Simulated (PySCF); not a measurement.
# CO: core binding energies at several levels of theory, part 2 of 2

PySCF 2.14.0. Atoms count from 0. Earlier steps stand in the parts before.

## (10) X-ray photoelectron lines: CAM-B3LYP, X2C

Job settings and geometry (Å):

```
{"job": {"kind": "xps", "xc": "CAM-B3LYP"}, "charge": 0, "multiplicity": 1}
C     -0.510057    -0.227320     0.054389
O      0.527545     0.198507    -0.066531
```

Method: delta-SCF UKS CAM-B3LYP, pcX-2 on the ionised atom, pcseg-1 elsewhere, spin-free X2C.

What it wrote:

```text
ground state, core basis on atom 0 (C), 59 functions
  cycle   1  E = -113.28830449  |g| = 5.31e-01
  cycle   2  E = -113.16119520  |g| = 1.02e+00
  cycle   3  E = -113.34273724  |g| = 1.94e-02
  cycle   4  E = -113.34279255  |g| = 5.26e-03
  cycle   5  E = -113.34279701  |g| = 7.48e-04
  cycle   6  E = -113.34279778  |g| = 1.75e-04
  E(ground) = -113.34282292 Eh
hole in C 1s of atom 0
  cycle   1  E = -101.98429109  |g| = 1.45e+00
  cycle   2  E = -101.28758709  |g| = 1.88e+00
  cycle   3  E = -102.20182214  |g| = 8.42e-01
  cycle   4  E = -102.44056957  |g| = 6.56e-02
  cycle   5  E = -102.44230978  |g| = 1.12e-02
  cycle   6  E = -102.44254168  |g| = 6.91e-03
  cycle   7  E = -102.44279141  |g| = 2.64e-03
  cycle   8  E = -102.44283414  |g| = 4.23e-04
  cycle   9  E = -102.44283391  |g| = 4.69e-05
  E(ion) = -102.44285840 Eh   <S^2> = 0.7879   hole on atom = 1.000   binding energy = 296.603 eV
ground state, core basis on atom 1 (O), 59 functions
  cycle   1  E = -113.36532999  |g| = 7.39e-02
  cycle   2  E = -113.36513740  |g| = 4.51e-02
  cycle   3  E = -113.36522809  |g| = 3.76e-02
  cycle   4  E = -113.36545844  |g| = 1.07e-03
  cycle   5  E = -113.36545815  |g| = 7.68e-05
  E(ground) = -113.36544186 Eh
hole in O 1s of atom 1
  cycle   1  E = -92.66649166  |g| = 2.22e+00
  cycle   2  E = -92.56657437  |g| = 1.94e+00
  cycle   3  E = -93.39676779  |g| = 3.48e-01
  cycle   4  E = -93.42884580  |g| = 8.27e-02
  cycle   5  E = -93.43114424  |g| = 4.94e-03
  cycle   6  E = -93.43117495  |g| = 1.95e-03
  cycle   7  E = -93.43118113  |g| = 5.48e-04
  cycle   8  E = -93.43118141  |g| = 2.42e-04
  E(ion) = -93.43117087 Eh   <S^2> = 0.7598   hole on atom = 1.000   binding energy = 542.439 eV
```

It took 1.3 s on 1 thread of Arm Neoverse V1, shared host; peak memory 0.26 GiB.

Binding energies by hole, beside the orbital energy of the ground state; the difference holds orbital relaxation and, for a density functional, its self-interaction error:

| hole | stands for | environment | ΔSCF (eV) | −ε (eV) | ⟨S²⟩ | measured (eV) |
| --- | --- | --- | --- | --- | --- | --- |
| C1s on C0 | C0 | carbon of CO | 296.60 | 282.2 | 0.788 | 296.21 |
| O1s on O1 | O1 | oxygen bonded to C | 542.44 | 525.7 | 0.760 | 542.55 |

Measured: gas; Zheng, Zhang, Jin, Southworth, Cheng, Phys. Chem. Chem. Phys. 2022, 24, 13587.

## (11) X-ray photoelectron lines: SCAN, X2C

Job settings and geometry (Å):

```
{"job": {"kind": "xps", "basis": "pcX-1"}, "charge": 0, "multiplicity": 1}
C     -0.510057    -0.227320     0.054389
O      0.527545     0.198507    -0.066531
```

Level: delta-SCF UKS SCAN, pcX-1 on the ionised atom, pcseg-1 elsewhere, spin-free X2C.

What it wrote:

```text
ground state, core basis on atom 0 (C), 38 functions
  cycle   1  E = -113.26309184  |g| = 4.71e-01
  cycle   2  E = -112.94661985  |g| = 1.36e+00
  cycle   3  E = -113.30295915  |g| = 4.62e-02
  cycle   4  E = -113.30346106  |g| = 1.15e-02
  cycle   5  E = -113.30349039  |g| = 1.70e-03
  cycle   6  E = -113.30349091  |g| = 1.46e-04
  E(ground) = -113.30754649 Eh
hole in C 1s of atom 0
  cycle   1  E = -101.95529358  |g| = 1.44e+00
  cycle   2  E = -100.22972972  |g| = 2.36e+00
  cycle   3  E = -101.78195594  |g| = 1.26e+00
  cycle   4  E = -102.41326559  |g| = 8.44e-02
  cycle   5  E = -102.41583279  |g| = 1.87e-02
  cycle   6  E = -102.41621843  |g| = 9.12e-03
  cycle   7  E = -102.41641826  |g| = 5.71e-03
  cycle   8  E = -102.41650038  |g| = 1.77e-03
  cycle   9  E = -102.41650333  |g| = 3.00e-04
  E(ion) = -102.41860004 Eh   <S^2> = 0.8158   hole on atom = 1.000   binding energy = 296.303 eV
ground state, core basis on atom 1 (O), 38 functions
  cycle   1  E = -113.31112162  |g| = 2.79e-02
  cycle   2  E = -113.31102498  |g| = 2.78e-02
  cycle   3  E = -113.31107099  |g| = 2.40e-02
  cycle   4  E = -113.31117613  |g| = 1.73e-03
  cycle   5  E = -113.31117692  |g| = 2.12e-04
  E(ground) = -113.31161421 Eh
hole in O 1s of atom 1
  cycle   1  E = -92.61092623  |g| = 2.20e+00
  cycle   2  E = -92.20327263  |g| = 2.12e+00
  cycle   3  E = -93.22580136  |g| = 6.69e-01
  cycle   4  E = -93.34855247  |g| = 2.15e-01
  cycle   5  E = -93.36722363  |g| = 2.88e-02
  cycle   6  E = -93.36750923  |g| = 2.70e-03
  cycle   7  E = -93.36751353  |g| = 1.13e-03
  cycle   8  E = -93.36751404  |g| = 3.98e-04
  E(ion) = -93.37053120 Eh   <S^2> = 0.7666   hole on atom = 1.000   binding energy = 542.625 eV
```

It took 0.79 s on 1 thread of Arm Neoverse V1, shared host; peak memory 0.26 GiB.

The holes in one table. −ε is the ground-state orbital energy:

```
     hole  stands for         environment  ΔSCF (eV)  −ε (eV)   ⟨S²⟩  measured (eV)
C1s on C0          C0        carbon of CO     296.30    276.4  0.816         296.21
O1s on O1          O1  oxygen bonded to C     542.62    519.2  0.767         542.55
```

Measured: gas; Zheng, Zhang, Jin, Southworth, Cheng, Phys. Chem. Chem. Phys. 2022, 24, 13587.

## (12) X-ray photoelectron lines: SCAN, X2C

Job settings and geometry (Å):

```
{"job": {"kind": "xps", "basis": "cc-pCVTZ"}, "charge": 0, "multiplicity": 1}
C     -0.510057    -0.227320     0.054389
O      0.527545     0.198507    -0.066531
```

With the program's defaults for keys left out, this is: delta-SCF UKS SCAN, cc-pCVTZ on the ionised atom, pcseg-1 elsewhere, spin-free X2C.

What it wrote:

```text
ground state, core basis on atom 0 (C), 57 functions
  cycle   1  E = -113.29345972  |g| = 4.56e-01
  cycle   2  E = -112.99949531  |g| = 1.32e+00
  cycle   3  E = -113.33010765  |g| = 5.23e-02
  cycle   4  E = -113.33074523  |g| = 1.28e-02
  cycle   5  E = -113.33078205  |g| = 1.64e-03
  cycle   6  E = -113.33078345  |g| = 2.43e-04
  E(ground) = -113.33476686 Eh
hole in C 1s of atom 0
  cycle   1  E = -101.97178095  |g| = 1.44e+00
  cycle   2  E = -100.23394082  |g| = 2.38e+00
  cycle   3  E = -101.81986427  |g| = 1.26e+00
  cycle   4  E = -102.43761152  |g| = 8.33e-02
  cycle   5  E = -102.44009438  |g| = 2.12e-02
  cycle   6  E = -102.44049254  |g| = 1.00e-02
  cycle   7  E = -102.44068516  |g| = 6.24e-03
  cycle   8  E = -102.44078936  |g| = 1.90e-03
  cycle   9  E = -102.44079572  |g| = 3.77e-04
  E(ion) = -102.44293822 Eh   <S^2> = 0.8173   hole on atom = 1.000   binding energy = 296.382 eV
ground state, core basis on atom 1 (O), 57 functions
  cycle   1  E = -113.35326750  |g| = 4.56e-02
  cycle   2  E = -113.35183489  |g| = 1.00e-01
  cycle   3  E = -113.35354160  |g| = 1.42e-02
  cycle   4  E = -113.35358481  |g| = 2.04e-03
  cycle   5  E = -113.35358623  |g| = 1.23e-04
  E(ground) = -113.35364191 Eh
hole in O 1s of atom 1
  cycle   1  E = -92.64815264  |g| = 2.20e+00
  cycle   2  E = -92.23577789  |g| = 2.14e+00
  cycle   3  E = -93.27454617  |g| = 6.59e-01
  cycle   4  E = -93.39161118  |g| = 2.22e-01
  cycle   5  E = -93.41108560  |g| = 2.74e-02
  cycle   6  E = -93.41133567  |g| = 3.13e-03
  cycle   7  E = -93.41134101  |g| = 1.30e-03
  cycle   8  E = -93.41134191  |g| = 4.58e-04
  E(ion) = -93.41366334 Eh   <S^2> = 0.7675   hole on atom = 1.000   binding energy = 542.594 eV
```

It took 1.1 s on 1 thread of Arm Neoverse V1, shared host; peak memory 0.26 GiB.

The holes in one table. −ε is the ground-state orbital energy:

```
     hole  stands for         environment  ΔSCF (eV)  −ε (eV)   ⟨S²⟩  measured (eV)
C1s on C0          C0        carbon of CO     296.38    276.7  0.817         296.21
O1s on O1          O1  oxygen bonded to C     542.59    519.4  0.768         542.55
```

Measured: gas; Zheng, Zhang, Jin, Southworth, Cheng, Phys. Chem. Chem. Phys. 2022, 24, 13587.

## (13) Core holes by ΔSCF: SCAN, X2C

Job settings and geometry (Å):

```
{"job": {"kind": "xps", "basis": "def2-TZVP"}, "charge": 0, "multiplicity": 1}
C     -0.510057    -0.227320     0.054389
O      0.527545     0.198507    -0.066531
```

Method: delta-SCF UKS SCAN, def2-TZVP on the ionised atom, pcseg-1 elsewhere, spin-free X2C.

What it wrote:

```text
ground state, core basis on atom 0 (C), 45 functions
  cycle   1  E = -113.29380985  |g| = 4.48e-01
  cycle   2  E = -113.00722932  |g| = 1.30e+00
  cycle   3  E = -113.32943314  |g| = 5.09e-02
  cycle   4  E = -113.33005039  |g| = 1.24e-02
  cycle   5  E = -113.33008747  |g| = 1.56e-03
  cycle   6  E = -113.33008728  |g| = 2.49e-04
  E(ground) = -113.33442157 Eh
hole in C 1s of atom 0
  cycle   1  E = -101.97154754  |g| = 1.41e+00
  cycle   2  E = -100.32255873  |g| = 2.23e+00
  cycle   3  E = -101.76481622  |g| = 1.29e+00
  cycle   4  E = -102.41651598  |g| = 1.39e-01
  cycle   5  E = -102.42478225  |g| = 1.93e-02
  cycle   6  E = -102.42519274  |g| = 8.80e-03
  cycle   7  E = -102.42539150  |g| = 5.30e-03
  cycle   8  E = -102.42546395  |g| = 3.68e-03
  cycle   9  E = -102.42547190  |g| = 5.85e-04
  cycle  10  E = -102.42547266  |g| = 1.83e-04
  E(ion) = -102.42743877 Eh   <S^2> = 0.8114   hole on atom = 1.000   binding energy = 296.794 eV
ground state, core basis on atom 1 (O), 45 functions
  cycle   1  E = -113.35304637  |g| = 4.53e-02
  cycle   2  E = -113.35184935  |g| = 9.26e-02
  cycle   3  E = -113.35328594  |g| = 1.78e-02
  cycle   4  E = -113.35335370  |g| = 1.28e-03
  cycle   5  E = -113.35335446  |g| = 4.41e-05
  E(ground) = -113.35406338 Eh
hole in O 1s of atom 1
  cycle   1  E = -92.64960087  |g| = 2.12e+00
  cycle   2  E = -92.27915701  |g| = 1.90e+00
  cycle   3  E = -93.18530438  |g| = 7.90e-01
  cycle   4  E = -93.38063656  |g| = 1.72e-01
  cycle   5  E = -93.39322938  |g| = 2.31e-02
  cycle   6  E = -93.39344336  |g| = 3.50e-03
  cycle   7  E = -93.39345140  |g| = 1.49e-03
  cycle   8  E = -93.39345265  |g| = 5.95e-04
  cycle   9  E = -93.39345308  |g| = 2.49e-04
  E(ion) = -93.39638356 Eh   <S^2> = 0.7667   hole on atom = 1.000   binding energy = 543.076 eV
```

Wall time 1 s (1 thread of Arm Neoverse V1, shared host); peak memory 0.26 GiB.

The holes in one table. −ε is the ground-state orbital energy:

| hole | stands for | environment | ΔSCF (eV) | −ε (eV) | ⟨S²⟩ | measured (eV) |
| --- | --- | --- | --- | --- | --- | --- |
| C1s on C0 | C0 | carbon of CO | 296.79 | 276.6 | 0.811 | 296.21 |
| O1s on O1 | O1 | oxygen bonded to C | 543.08 | 519.3 | 0.767 | 542.55 |

Measured: gas; Zheng, Zhang, Jin, Southworth, Cheng, Phys. Chem. Chem. Phys. 2022, 24, 13587.

## (14) Core holes by ΔSCF: SCAN, X2C

Job settings and geometry (Å):

```
{"job": {"kind": "xps", "basis": "unc-def2-TZVP"}, "charge": 0, "multiplicity": 1}
C     -0.510057    -0.227320     0.054389
O      0.527545     0.198507    -0.066531
```

Method: delta-SCF UKS SCAN, unc-def2-TZVP on the ionised atom, pcseg-1 elsewhere, spin-free X2C.

What it wrote:

```text
ground state, core basis on atom 0 (C), 60 functions
  cycle   1  E = -113.29570125  |g| = 4.52e-01
  cycle   2  E = -113.00469570  |g| = 1.31e+00
  cycle   3  E = -113.33180986  |g| = 5.11e-02
  cycle   4  E = -113.33241788  |g| = 1.28e-02
  cycle   5  E = -113.33245572  |g| = 1.69e-03
  cycle   6  E = -113.33245664  |g| = 2.87e-04
  E(ground) = -113.33650898 Eh
hole in C 1s of atom 0
  cycle   1  E = -101.97022519  |g| = 1.44e+00
  cycle   2  E = -100.22922246  |g| = 2.39e+00
  cycle   3  E = -101.82310316  |g| = 1.26e+00
  cycle   4  E = -102.43975525  |g| = 8.83e-02
  cycle   5  E = -102.44212389  |g| = 2.15e-02
  cycle   6  E = -102.44251376  |g| = 9.98e-03
  cycle   7  E = -102.44270732  |g| = 6.36e-03
  cycle   8  E = -102.44281395  |g| = 2.03e-03
  cycle   9  E = -102.44282135  |g| = 3.51e-04
  E(ion) = -102.44489588 Eh   <S^2> = 0.8175   hole on atom = 1.000   binding energy = 296.376 eV
ground state, core basis on atom 1 (O), 60 functions
  cycle   1  E = -113.35844247  |g| = 1.90e-01
  cycle   2  E = -113.35681000  |g| = 1.06e-01
  cycle   3  E = -113.35339132  |g| = 1.72e-01
  cycle   4  E = -113.35878880  |g| = 5.97e-03
  cycle   5  E = -113.35879706  |g| = 3.28e-04
  E(ground) = -113.35924540 Eh
hole in O 1s of atom 1
  cycle   1  E = -92.65149824  |g| = 2.21e+00
  cycle   2  E = -92.24116984  |g| = 2.15e+00
  cycle   3  E = -93.28907398  |g| = 6.51e-01
  cycle   4  E = -93.40035728  |g| = 2.24e-01
  cycle   5  E = -93.41980639  |g| = 3.11e-02
  cycle   6  E = -93.42014061  |g| = 3.15e-03
  cycle   7  E = -93.42014596  |g| = 1.23e-03
  cycle   8  E = -93.42014671  |g| = 4.77e-04
  E(ion) = -93.42251438 Eh   <S^2> = 0.7676   hole on atom = 1.000   binding energy = 542.506 eV
```

Wall time 1.1 s (1 thread of Arm Neoverse V1, shared host); peak memory 0.26 GiB.

The holes in one table. −ε is the ground-state orbital energy:

```
     hole  stands for         environment  ΔSCF (eV)  −ε (eV)   ⟨S²⟩  measured (eV)
C1s on C0          C0        carbon of CO     296.38    276.8  0.818         296.21
O1s on O1          O1  oxygen bonded to C     542.51    519.4  0.768         542.55
```

Measured: gas; Zheng, Zhang, Jin, Southworth, Cheng, Phys. Chem. Chem. Phys. 2022, 24, 13587.

## (15) Core-electron binding energies: SCAN, non-relativistic

Job settings and geometry (Å):

```
{"job": {"kind": "xps", "x2c": false}, "charge": 0, "multiplicity": 1}
C     -0.510057    -0.227320     0.054389
O      0.527545     0.198507    -0.066531
```

Method: delta-SCF UKS SCAN, pcX-2 on the ionised atom, pcseg-1 elsewhere, non-relativistic.

What it wrote:

```text
ground state, core basis on atom 0 (C), 59 functions
  cycle   1  E = -113.22984722  |g| = 4.51e-01
  cycle   2  E = -112.94574152  |g| = 1.30e+00
  cycle   3  E = -113.26544617  |g| = 5.29e-02
  cycle   4  E = -113.26609229  |g| = 1.30e-02
  cycle   5  E = -113.26612896  |g| = 1.68e-03
  cycle   6  E = -113.26613037  |g| = 2.43e-04
  E(ground) = -113.27003645 Eh
hole in C 1s of atom 0
  cycle   1  E = -101.91123398  |g| = 1.44e+00
  cycle   2  E = -100.17192632  |g| = 2.39e+00
  cycle   3  E = -101.76702909  |g| = 1.25e+00
  cycle   4  E = -102.37882228  |g| = 8.71e-02
  cycle   5  E = -102.38120131  |g| = 2.14e-02
  cycle   6  E = -102.38160428  |g| = 1.00e-02
  cycle   7  E = -102.38178696  |g| = 6.43e-03
  cycle   8  E = -102.38189622  |g| = 1.94e-03
  cycle   9  E = -102.38190221  |g| = 4.18e-04
  E(ion) = -102.38399220 Eh   <S^2> = 0.8177   hole on atom = 1.000   binding energy = 296.224 eV
ground state, core basis on atom 1 (O), 59 functions
  cycle   1  E = -113.28935732  |g| = 6.49e-02
  cycle   2  E = -113.28759004  |g| = 1.08e-01
  cycle   3  E = -113.28947921  |g| = 3.24e-02
  cycle   4  E = -113.28967730  |g| = 3.93e-03
  cycle   5  E = -113.28968016  |g| = 1.66e-04
  E(ground) = -113.29005883 Eh
hole in O 1s of atom 1
  cycle   1  E = -92.59779304  |g| = 2.20e+00
  cycle   2  E = -92.18855867  |g| = 2.15e+00
  cycle   3  E = -93.23691396  |g| = 6.44e-01
  cycle   4  E = -93.34632373  |g| = 2.20e-01
  cycle   5  E = -93.36534703  |g| = 2.93e-02
  cycle   6  E = -93.36564068  |g| = 2.92e-03
  cycle   7  E = -93.36564568  |g| = 1.23e-03
  cycle   8  E = -93.36564597  |g| = 4.30e-04
  E(ion) = -93.36799008 Eh   <S^2> = 0.7674   hole on atom = 1.000   binding energy = 542.107 eV
```

It took 1.1 s on 1 thread of Arm Neoverse V1, shared host; peak memory 0.26 GiB.

The holes in one table. −ε is the ground-state orbital energy:

```
     hole  stands for         environment  ΔSCF (eV)  −ε (eV)   ⟨S²⟩  measured (eV)
C1s on C0          C0        carbon of CO     296.22    276.6  0.818         296.21
O1s on O1          O1  oxygen bonded to C     542.11    519.1  0.767         542.55
```

Measured: gas; Zheng, Zhang, Jin, Southworth, Cheng, Phys. Chem. Chem. Phys. 2022, 24, 13587.

## (16) What came out

This closing draws on all 2 parts.

```
                                          quantity             value
                                       point group             Cinfv
              rotational constants (main isotopes)  57.92, 57.92 GHz
                  C1s binding energies, SCAN/pcX-2      C0 296.32 eV
                  O1s binding energies, SCAN/pcX-2      O1 542.49 eV
                C1s binding energies, r2SCAN/pcX-2      C0 296.29 eV
                O1s binding energies, r2SCAN/pcX-2      O1 542.47 eV
                 C1s binding energies, B3LYP/pcX-2      C0 296.59 eV
                 O1s binding energies, B3LYP/pcX-2      O1 542.37 eV
                  C1s binding energies, PBE0/pcX-2      C0 295.91 eV
                  O1s binding energies, PBE0/pcX-2      O1 541.79 eV
                   C1s binding energies, PBE/pcX-2      C0 295.30 eV
                   O1s binding energies, PBE/pcX-2      O1 541.58 eV
                  C1s binding energies, TPSS/pcX-2      C0 296.11 eV
                  O1s binding energies, TPSS/pcX-2      O1 542.40 eV
                    O1s binding energies, HF/pcX-2      O1 541.57 eV
             C1s binding energies, CAM-B3LYP/pcX-2      C0 296.60 eV
             O1s binding energies, CAM-B3LYP/pcX-2      O1 542.44 eV
                  C1s binding energies, SCAN/pcX-1      C0 296.30 eV
                  O1s binding energies, SCAN/pcX-1      O1 542.62 eV
               C1s binding energies, SCAN/cc-pCVTZ      C0 296.38 eV
               O1s binding energies, SCAN/cc-pCVTZ      O1 542.59 eV
              C1s binding energies, SCAN/def2-TZVP      C0 296.79 eV
              O1s binding energies, SCAN/def2-TZVP      O1 543.08 eV
          C1s binding energies, SCAN/unc-def2-TZVP      C0 296.38 eV
          O1s binding energies, SCAN/unc-def2-TZVP      O1 542.51 eV
C1s binding energies, SCAN/pcX-2, non-relativistic      C0 296.22 eV
O1s binding energies, SCAN/pcX-2, non-relativistic      O1 542.11 eV
```

In words: Single values in the summary come from the first run of each kind that ended normally (SCAN/pcX-2), which need not be the best level. The optimisation took 5 steps and gained 0.041 eV; among the close pairs (by a distance rule), C0–O1 changed most, from 1.154 to 1.128 Å. At SCAN/pcX-2, against 2 measured binding energies, the mean signed error is +0.03 eV. At B3LYP/pcX-2, against 2 measured binding energies, the mean signed error is +0.10 eV. At PBE/pcX-2, against 2 measured binding energies, the mean signed error is -0.94 eV. At TPSS/pcX-2, against 2 measured binding energies, the mean signed error is -0.13 eV. At HF/pcX-2 the measured binding energy compared here is missed by -0.98 eV. At CAM-B3LYP/pcX-2, against 2 measured binding energies, the mean signed error is +0.14 eV. At SCAN/pcX-1, against 2 measured binding energies, the mean signed error is +0.08 eV. At SCAN/cc-pCVTZ, against 2 measured binding energies, the mean signed error is +0.11 eV. At SCAN/def2-TZVP, against 2 measured binding energies, the mean signed error is +0.56 eV.
